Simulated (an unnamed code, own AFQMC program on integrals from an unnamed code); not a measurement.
# AlCCl (triplet): AFQMC on the coupled-cluster ladder at angle Al1–C2–Cl3 = 105.7°, cc-pVDZ, part 2 of 2

unnamed code, Gaussian basis, and an in-house AFQMC program on its integrals; all values are calculated; cc-pVDZ, frozen cores. Earlier steps stand in the parts before.

### Step 9. CCSDT(Q) on UHF

The input, in.yaml:

```yaml
crystal:
  periodic: [false, false, false]
  atoms:
    - {symbol: Al, position_ang: [0.275712, 0.000000, 1.613031]}
    - {symbol: C, position_ang: [-0.898954, 0.000000, 0.062659]}
    - {symbol: Cl, position_ang: [0.094715, 0.000000, -1.248826]}
basis:
  gaussian: {orbitals: cc-pVDZ}
magnetization: {spin_polarized: true, initial_magnetization: 2}
correlation: {method: ccsdt_q, electrons: outside_noble_gas}
```

Started as:

```bash
$ dft run in.yaml --threads 1 --pin off --events-out ev --progress --plain --max-ram 1382MiB
```

The log of the run, shortened:

```text
Functional definition: HF
  name "HF"
  cite "Fock, Z. Phys. 61, 126 (1930) doi:10.1007/BF01340294"
  parent pbe
[...]
973 factors; integrals over basis functions are off by at most 1.6e-7 eV
[...]
mean field -20114.15603938 eV, -739.1816005826 hartree, gradient 1.9e-6 eV, S^2 2.102752; 12 other end points of the search recorded, 0 dependent functions left out
determinant -20114.15603938 eV, -739.1816005826 hartree, with singles and doubles -20122.36814806 eV, -739.4833900104 hartree
determinant -20111.70855244 eV, -739.0916570963 hartree, with singles and doubles -20119.90746971 eV, -739.3929617486 hartree
determinant -20111.15870085 eV, -739.0714504232 hartree, with singles and doubles -20119.45788114 eV, -739.3764396736 hartree
determinant -20111.04139062 eV, -739.0671393517 hartree, with singles and doubles -20119.37482121 eV, -739.3733872773 hartree
determinant -20111.03542556 eV, -739.0669201398 hartree, with singles and doubles -20119.14522048 eV, -739.3649496062 hartree
determinant -20111.00487669 eV, -739.0657974896 hartree, with singles and doubles -20119.29467819 eV, -739.3704420756 hartree
11 core orbitals not correlated: weight in the atoms' cores, before any rotation towards them, 1.000 or more for the frozen orbitals, at most 0.000 for the correlated occupied ones
reference -20114.15603938 eV, -739.1816005826 hartree; 8, 6 occupied and 31, 33 virtual orbitals, 973 factors
second order -7.13509203 eV of doubles, -0.00000000 eV of singles
cycle   1  -7.74602732 eV  change   -6.1e-1 eV  update   1.0e-1
[...]
cycle  26  -8.52308441 eV  change   -1.1e-6 eV  update   9.2e-7
perturbative correction -0.02313651 eV, -0.0008502511 hartree
Total energy: -20122.70226031 eV, -739.4956684088 hartree
```

Wall time 26 s (1 thread of AMD EPYC 9R45 (Zen 5), shared host); peak memory 0.55 GiB.

From the report: ⟨S²⟩ of the determinant 2.103 (pure triplet: 2.00); correlation -8.5462 eV; T1 0.042; largest double amplitude 0.10.

### Step 10. Phaseless AFQMC, CISD trial on UHF

It reads the integrals that the CCSD(T) run on this determinant wrote.

Started as:

```bash
$ afqmc ham --method phaseless --trial cisd --walkers 60 --populations 1 --least-time 40 --time-step 0.005 --steps-per-block 50 --equilibration-blocks 28 --max-blocks 300 --target-error 0.00045 --factor-cut 1e-05 --start spin_pure --seed 4672 --release-times 0.24,0.51,0.99,1.62,2.4 --release-step 0.03 --release-every 4 --taylor-order 6
```

The log of the run:

```text
orbitals 39  electrons 8 6  factors 297 of 511
reference energy -739.18159700 Eh
CCSD correlation -0.30191771 Eh in 17 cycles, weight of the determinant in the CISD state 0.8115
energy of the start -739.474930 Eh
 block  time / (1/Eh)  mean weight  energy / Eh
     1     0.250  0.9983  -739.472617
     2     0.500  1.0000  -739.477948
     3     0.750  1.0018  -739.486064
     4     1.000  1.0013  -739.495681
     5     1.250  1.0000  -739.494256
     6     1.500  0.9993  -739.490957
     7     1.750  1.0015  -739.488922
     8     2.000  1.0001  -739.491213
     9     2.250  1.0003  -739.487312
    10     2.500  0.9976  -739.488572
    17     4.250  0.9969  -739.497295
    25     6.250  1.0023  -739.496195
    33     8.250  0.9963  -739.491134
    41    10.250  0.9992  -739.494805
    49    12.250  1.0003  -739.491762
    57    14.250  1.0008  -739.490032
    65    16.250  0.9990  -739.494509
    73    18.250  1.0001  -739.485208
    81    20.250  1.0002  -739.490458
    89    22.250  0.9988  -739.498421
    97    24.250  0.9991  -739.497802
   105    26.250  0.9992  -739.502291
   113    28.250  1.0002  -739.498384
   121    30.250  1.0008  -739.490750
   129    32.250  0.9998  -739.487445
   137    34.250  0.9994  -739.485846
   145    36.250  0.9986  -739.492917
   153    38.250  0.9992  -739.496623
   161    40.250  0.9986  -739.490845
   169    42.250  1.0007  -739.496077
   177    44.250  1.0004  -739.486191
   185    46.250  0.9983  -739.489705
   193    48.250  0.9991  -739.498593
   201    50.250  1.0032  -739.491847
   209    52.250  0.9984  -739.509132
   217    54.250  0.9998  -739.488558
   225    56.250  0.9993  -739.490360
   233    58.250  0.9991  -739.495169
   241    60.250  0.9981  -739.488246
   249    62.250  1.0012  -739.487274
   257    64.250  0.9987  -739.493823
   265    66.250  1.0000  -739.507553
   273    68.250  0.9974  -739.503111
   281    70.250  0.9998  -739.494198
   289    72.250  0.9982  -739.490045
   297    74.250  0.9998  -739.496523
   305    76.250  1.0007  -739.497638
   313    78.250  1.0021  -739.491757
   321    80.250  1.0002  -739.491038
blocks merged  error / Eh  count
     1  0.000345  300
     2  0.000433  150
     4  0.000499  75
     8  0.000582  37
    16  0.000606  18
    32  0.000589  9
released: time / (1/Eh)  energy / Eh  error  mean overlap
  0.24  -739.494750  0.000636  1.0011
  0.51  -739.495325  0.000718  1.0045
  0.99  -739.496762  0.000737  0.9945
  1.62  -739.495641  0.001046  0.9987
  2.40  -739.495885  0.001233  0.9931
energy -739.494799 +/- 0.000606 Eh
```

Energy -20122.6786 ± 0.0165 eV. Caveats: constraint bias not in the error.

### Step 11. Phaseless AFQMC, single-determinant trial on UHF

It reads the integrals that the CCSD(T) run on this determinant wrote.

Started as:

```bash
$ afqmc ham --method phaseless --trial hf --walkers 120 --populations 1 --least-time 40 --time-step 0.005 --steps-per-block 20 --equilibration-blocks 112 --max-blocks 600 --target-error 0.00135 --factor-cut 1e-05 --start spin_pure --seed 6 --taylor-order 6
```

The log of the run:

```text
orbitals 39  electrons 8 6  factors 297 of 511
reference energy -739.18159700 Eh
CCSD correlation -0.30191771 Eh in 17 cycles, weight of the determinant in the CISD state 0.8115
energy of the start -739.183228 Eh
 block  time / (1/Eh)  mean weight  energy / Eh
     1     0.100  1.0002  -739.245829
     2     0.200  1.0034  -739.296119
     3     0.300  1.0016  -739.337597
     4     0.400  1.0003  -739.355761
     5     0.500  1.0032  -739.372254
     6     0.600  1.0017  -739.391799
     7     0.700  1.0008  -739.405546
     8     0.800  0.9998  -739.432619
     9     0.900  1.0022  -739.449688
    10     1.000  1.0008  -739.454919
    18     1.800  1.0000  -739.475875
    35     3.500  1.0013  -739.476489
    52     5.200  1.0015  -739.479589
    69     6.900  0.9981  -739.465730
    86     8.600  1.0012  -739.460717
   103    10.300  0.9991  -739.487208
   120    12.000  0.9989  -739.446882
   137    13.700  0.9998  -739.496202
   154    15.400  0.9983  -739.528347
   171    17.100  1.0010  -739.552921
   188    18.800  0.9994  -739.494445
   205    20.500  0.9987  -739.482476
   222    22.200  0.9981  -739.493813
   239    23.900  0.9964  -739.486382
   256    25.600  0.9975  -739.489499
   273    27.300  1.0004  -739.508224
   290    29.000  1.0026  -739.524251
   307    30.700  0.9993  -739.536791
   324    32.400  0.9989  -739.480551
   341    34.100  0.9994  -739.494476
   358    35.800  1.0001  -739.462047
   375    37.500  1.0000  -739.509159
   392    39.200  0.9985  -739.529267
   409    40.900  1.0011  -739.524259
   426    42.600  0.9988  -739.457424
   443    44.300  0.9991  -739.525680
   460    46.000  0.9996  -739.491230
   477    47.700  0.9999  -739.551526
   494    49.400  1.0016  -739.519193
   511    51.100  0.9998  -739.534047
   528    52.800  0.9988  -739.493250
   545    54.500  0.9986  -739.471780
   562    56.200  1.0008  -739.478891
   579    57.900  0.9974  -739.465122
   596    59.600  1.0001  -739.481392
   613    61.300  0.9988  -739.496581
   630    63.000  1.0001  -739.496098
   647    64.700  0.9997  -739.484860
   664    66.400  0.9992  -739.506201
   681    68.100  0.9986  -739.486885
   698    69.800  0.9994  -739.488549
blocks merged  error / Eh  count
     1  0.001069  600
     2  0.001447  300
     4  0.001927  150
     8  0.002458  75
    16  0.002833  37
    32  0.002378  18
    64  0.002360  9
energy -739.502643 +/- 0.002833 Eh
```

Energy -20122.8921 ± 0.0771 eV. Caveats: constraint bias not in the error; error above the target.

### Step 12. Free-projection AFQMC, CISD trial on UHF

It reads the integrals that the CCSD(T) run on this determinant wrote.

Started as:

```bash
$ afqmc ham --method free --trial cisd --walkers 60 --time-step 0.03 --max-blocks 80 --target-error 0.00045 --factor-cut 1e-05 --seed 696 --times 0,0.21,0.42,0.81,1.2,1.8,2.4,3 --taylor-order 8
```

The log of the run:

```text
orbitals 39  electrons 8 6  factors 297 of 511
reference energy -739.18159700 Eh
CCSD correlation -0.30191771 Eh in 17 cycles, weight of the determinant in the CISD state 0.8115
repeat  energy at the last time / Eh  error
    10  -739.495733  0.002651
    20  -739.495993  0.001934
    30  -739.496047  0.002189
    40  -739.496599  0.001734
    50  -739.496531  0.001504
    60  -739.496568  0.001280
    70  -739.496485  0.001189
    80  -739.496429  0.001058
time / (1/Eh)  energy / Eh  error  mean overlap
  0.00  -739.483842  0.000398  1.2330
  0.21  -739.488077  0.000402  1.2440
  0.42  -739.490684  0.000423  1.2420
  0.81  -739.492660  0.000454  1.2456
  1.20  -739.493733  0.000572  1.2528
  1.80  -739.494784  0.000679  1.2533
  2.40  -739.495769  0.000742  1.2441
  3.00  -739.496429  0.001058  1.2366
energy -739.496429 +/- 0.001058 Eh
```

Energy -20122.7230 ± 0.0288 eV. Caveats: remainder of the start not in the error; start is not spin pure; error above the target.

### Step 13. All levels side by side

On the UHF determinant, counted from CCSDT(Q) (a yardstick, not exact):

```csv
level,energy (eV),from CCSDT(Q) (meV),statistical error (meV)
HF,-20114.1559,+8546.3,
MP2,-20121.2910,+1411.2,
CCSD,-20122.3715,+330.7,
CCSD(T),-20122.6364,+65.8,
CCSDT(Q),-20122.7023,0.0,
"Phaseless AFQMC, CISD trial, step 0.005, 60 walkers",-20122.6786,+23.7,16.5
"Phaseless AFQMC, single-determinant trial, step 0.005, 120 walkers",-20122.8921,-189.8,77.1
"Free-projection AFQMC, CISD trial, step 0.03, 60 walkers",-20122.7230,-20.7,28.8
```

The functionals' totals stand on their own zeros and serve differences with other points: PBE -20142.616 eV; r2SCAN -20150.536 eV; PBE0 -20144.258 eV; B3LYP -20153.635 eV; wB97M-V -20151.428 eV; B2PLYP -20144.379 eV.

### Step 14. Outcome

This closing draws on all 2 parts.

| quantity | value |
| --- | --- |
| CCSD(T) on UHF from CCSDT(Q) | +65.8 meV |
| Phaseless AFQMC, CISD trial on UHF from CCSDT(Q) | +23.7 ± 16.5 meV |
| Phaseless AFQMC, single-determinant trial on UHF from CCSDT(Q) | -189.8 ± 77.1 meV |
| Free-projection AFQMC, CISD trial on UHF from CCSDT(Q) | -20.7 ± 28.8 meV |

**Reading.** On UHF the phaseless walk with the CISD trial lies +23.7 meV from CCSDT(Q), within three error bars. Free projection has no constraint; at the last time it gives -20.7 ± 28.8 meV, and from a start that isn't spin pure other spins can mix in. Error bars are statistical and leave out the constraint, the time step and what remains of the start.
